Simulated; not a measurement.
Zinc-blende BAs, relaxed (plane waves) with several semilocal functionals. Each gives its own volume and its own elastic constant C11:

| level | V0 (Å³/atom) | elastic constant C11 (GPa) | ln V0 | ln C11 |
|---|---|---|---|---|
| LDA | 13.246 | 289.7 | 2.5837 | 5.6688 |
| PBEsol | 13.548 | 277.8 | 2.6062 | 5.6269 |
| r²SCAN+rVV10 | 13.605 | 291.7 | 2.6104 | 5.6757 |
| r²SCAN | 13.685 | 289.5 | 2.6163 | 5.6682 |
| revPBE | 14.113 | 260.0 | 2.6471 | 5.5607 |
| BLYP | 14.452 | 250.5 | 2.6708 | 5.5235 |

Problem. Fit a straight line to ln C11 against ln V0. What does it predict for PBE, whose volume is 13.904 Å³/atom?

Solution. With x = ln V0 and y = ln C11: means 2.62242 and 5.62063; Σ(Δx Δy) = -0.009098, Σ(Δx²) = 0.004894, so the slope is -1.86. At x = 2.6322 the line gives y = 5.62063 + (-1.86) × (2.6322 − 2.62242) = 5.6024, or 271.1 GPa. The run with PBE gives 267.1 GPa, -1.5 % from the line. The rows used scatter about it by up to 3.7 %, while the largest value lies 16 % above the smallest.

Measured: 285 GPa (measured, room temperature, no zero-point or thermal correction; as tabulated in Kang et al. (2019), arXiv:1911.11281).

The program's density-functional and Hartree–Fock values are scalar-relativistic unless marked +SOC, with PAW data made under PBE.

The program is an electronic-structure code.
